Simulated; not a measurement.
# Rock-salt SrTe

The numbers are results of HSE06-D3(BJ) (plane waves, PAW), not measurements.

Settings: plane-wave cutoff 460 eV, 8×8×8 k mesh, Fermi–Dirac smearing 0.01 eV, scalar-relativistic PAW data made under PBE.

Cell (relaxed at this level):

```cif
data_Sr4Te4
_chemical_formula_sum 'Sr4 Te4'
_space_group_name_H-M_alt 'Fm-3m'
_space_group_IT_number 225
_space_group_name_Hall '-F 4 2 3'
_cell_length_a 6.55763
_cell_length_b 6.55763
_cell_length_c 6.55763
_cell_angle_alpha 90.000
_cell_angle_beta 90.000
_cell_angle_gamma 90.000
loop_
_atom_site_label
_atom_site_type_symbol
_atom_site_symmetry_multiplicity
_atom_site_Wyckoff_symbol
_atom_site_fract_x
_atom_site_fract_y
_atom_site_fract_z
_atom_site_occupancy
Sr1 Sr 4 a 0.00000 0.00000 0.00000 1
Te1 Te 4 b 0.50000 0.50000 0.50000 1
```
(The calculation used a cell of 2 atoms; values per cell refer to that cell.)

```json
{
  "bulk_modulus": "39.4 GPa",
  "band_gap": "2.30 eV (on the SCF k mesh)",
  "smallest_direct_gap_on_the_k_points_sampled": "3.16 eV",
  "Γ–Γ gap": "3.93 eV",
  "pressure derivative B′ of the bulk modulus": "4.2"
}
```

Measured, for comparison: bulk modulus 39.5 GPa (temperature not stated, not corrected to a static lattice; as tabulated in Roshan et al. (2021), arXiv:2110.13857). Computed (rounded) less measured: bulk modulus -0.3 %.

Spin–orbit coupling is not included; with these elements it can move the gap by several tenths of an eV or more.

The program is an electronic-structure code.
